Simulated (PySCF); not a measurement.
# SiH2 (SMILES [H][Si][H]) at r2SCAN/SBKJC (core potential)

What is the vertical ionisation energy of SiH2 at r2SCAN/SBKJC (core potential)? The job is set up through a Python script.

Program for the calculation: PySCF 2.14.0.

9 further runs of the same task are left out: 9 set aside as unsound or not needed.

## 1. The system as given

SiH2: 3 atoms, total charge 0, spin state singlet. As SMILES, `[H][Si][H]`. The coordinates come from a GFN2-xTB relaxation.

Bond lengths: Si1–H2 1.486 Å, Si1–H3 1.485 Å. Angles: H2–Si1–H3 97.1°.

## 2. A single-point energy at r2SCAN/SBKJC (core potential)

run.py

```python
# SiH2
from pyscf import gto, dft

molecule = gto.M(
    atom='Si 0.005220 -0.008160 -0.655700; H 1.110230 -0.020010 0.337410; H -1.115450 0.028170 0.318290',
    basis='sbkjc',
    charge=0,
    ecp={'Si': 'sbkjc'},
    max_memory=1860,
    verbose=3,
)

mf = dft.RKS(molecule, xc='r2scan')
mf.grids.level = 5
mf.conv_tol = 1e-10
mf.kernel()
if not mf.converged:
    mf = mf.newton().run(mf.mo_coeff, mf.mo_occ)

e_final = mf.e_tot
print('E(%s) = %.9f' % ('R2SCAN', e_final))
```

Run with:

```sh
$ OMP_NUM_THREADS=1 python run.py
```

The program printed:

```text
converged SCF energy = -4.94852139819862
E(R2SCAN) = -4.948521398
```

Run time: 1.1 s. Hardware: 1 thread of Arm Neoverse V2, shared host; peak memory 0.15 GiB.

## 3. The doublet cation, same level

calc.py

```python
from pyscf import gto, dft

molecule = gto.Mole()
molecule.atom = '''
Si     0.009864    -0.015420    -1.239093
H      2.098031    -0.037813     0.637612
H     -2.107895     0.053234     0.601481
'''
molecule.ecp = {'Si': 'sbkjc'}
molecule.max_memory = 1860
molecule.verbose = 4
molecule.unit = 'bohr'
molecule.spin = 1
molecule.basis = 'sbkjc'
molecule.charge = 1
molecule.build()

myscf = dft.UKS(molecule, xc='r2scan')
myscf.grids.level = 5
myscf.conv_tol = 1e-10
myscf.kernel()
if not myscf.converged:
    myscf = myscf.newton().run(myscf.mo_coeff, myscf.mo_occ)

e_tot = myscf.e_tot
print(f'total energy: {e_tot:.8f} hartree')
```

Run with:

```sh
$ OMP_NUM_THREADS=1 python calc.py
```

The program printed:

```text
PySCF version 2.14.0

[INPUT] num. atoms = 3
[INPUT] num. electrons = 5
[INPUT] charge = 1
[INPUT] spin (= nelec alpha-beta = 2S) = 1
[INPUT] symmetry False subgroup None
[INPUT] Mole.unit = bohr
[INPUT] Symbol           X                Y                Z      unit          X                Y                Z       unit  Magmom
[INPUT]  1 Si     0.005219804009  -0.008159912592  -0.655699777810 AA    0.009864000000  -0.015420000000  -1.239093000000 Bohr   0.0
[INPUT]  2 H      1.110230193004  -0.020009777877   0.337409739809 AA    2.098031000000  -0.037813000000   0.637612000000 Bohr   0.0
[INPUT]  3 H     -1.115449997012   0.028170219646   0.318290038001 AA   -2.107895000000   0.053234000000   0.601481000000 Bohr   0.0

nuclear repulsion = 3.08755089502884
number of shells = 8
number of NR pGTOs = 22
number of NR cGTOs = 12
basis = sbkjc
ecp = {'Si': 'sbkjc'}

******** <class 'pyscf.dft.uks.UKS'> ********
method = UKS
initial guess = minao
damping factor = 0
level_shift factor = 0
DIIS = <class 'pyscf.scf.diis.CDIIS'>
diis_start_cycle = 1
diis_space = 8
diis_damp = 0
SCF conv_tol = 1e-10
SCF conv_tol_grad = None
SCF max_cycles = 50
direct_scf = True
direct_scf_tol = 1e-13
number electrons alpha = 3  beta = 2
XC library pyscf.dft.libxc version 7.0.0
    S. Lehtola, C. Steigemann, M. J.T. Oliveira, and M. A.L. Marques.,  SoftwareX 7, 1–5 (2018)
XC functionals = r2scan
    J. W. Furness, A. D. Kaplan, J. Ning, J. P. Perdew, and J. Sun.,  J. Phys. Chem. Lett. 11, 8208-8215 (2020)
    J. W. Furness, A. D. Kaplan, J. Ning, J. P. Perdew, and J. Sun.,  J. Phys. Chem. Lett. 11, 9248-9248 (2020)
    J. W. Furness, A. D. Kaplan, J. Ning, J. P. Perdew, and J. Sun.,  J. Phys. Chem. Lett. 11, 8208-8215 (2020)
    J. W. Furness, A. D. Kaplan, J. Ning, J. P. Perdew, and J. Sun.,  J. Phys. Chem. Lett. 11, 9248-9248 (2020)
radial grids:
    Treutler-Ahlrichs [JCP 102, 346 (1995); DOI:10.1063/1.469408] (M4) radial grids

becke partition: Becke, JCP 88, 2547 (1988); DOI:10.1063/1.454033
pruning grids: <function nwchem_prune>
grids dens level: 5
symmetrized grids: False
atomic radii adjust function: <function treutler_atomic_radii_adjust>
small_rho_cutoff = 0
Set gradient conv threshold to 1e-05
tot grids = 90632
init E= -4.55828690456825
[... the frontier-level lines of each cycle are left out ...]

cycle= 1 E= -4.56831870383938  delta_E= -0.01  |g|=  0.2  |ddm|= 1.35
cycle= 2 E= -4.60097369354576  delta_E= -0.0327  |g|= 0.116  |ddm|= 0.684
cycle= 3 E= -4.61649134037583  delta_E= -0.0155  |g|= 0.0158  |ddm|= 0.246
cycle= 4 E= -4.61676443662583  delta_E= -0.000273  |g|= 0.000732  |ddm|= 0.0275
cycle= 5 E= -4.61676558078931  delta_E= -1.14e-06  |g|= 0.000132  |ddm|= 0.00271
cycle= 6 E= -4.61676562702501  delta_E= -4.62e-08  |g|= 4.2e-05  |ddm|= 0.000502
cycle= 7 E= -4.61676563184249  delta_E= -4.82e-09  |g|= 7.78e-06  |ddm|= 0.000184
cycle= 8 E= -4.61676563190739  delta_E= -6.49e-11  |g|= 3.09e-06  |ddm|= 2.1e-05
Extra cycle  E= -4.61676563191356  delta_E= -6.17e-12  |g|= 1.98e-06  |ddm|= 9.66e-06
converged SCF energy = -4.61676563191356  <S^2> = 0.75126131  2S+1 = 2.0012609
total energy: -4.61676563 hartree
```

It took 1.9 s on 1 thread of Arm Neoverse V2, shared host; peak memory 0.17 GiB.

## 4. Outcome

At r2SCAN/SBKJC (core potential):

```
                                          quantity        value
                        singlet SiH2: total energy  -4.94852 Eh
                       singlet SiH2: dipole moment       1.60 D
                         singlet SiH2: HOMO energy     -5.63 eV
                         singlet SiH2: LUMO energy     -3.90 eV
                       singlet SiH2: HOMO–LUMO gap      1.73 eV
                      doublet cation: total energy  -4.61677 Eh
doublet cation: HOMO energy (highest over α and β)    -14.98 eV
 doublet cation: LUMO energy (lowest over α and β)    -11.89 eV
                              doublet cation: ⟨S²⟩        0.751
vertical ionisation energy (to the doublet cation)     9.028 eV
```

In words: The vertical ionisation energy comes to 9.03 eV (208 kcal/mol). −ε(HOMO) before ionisation, 5.63 eV, is 3.40 eV below this ionisation energy.
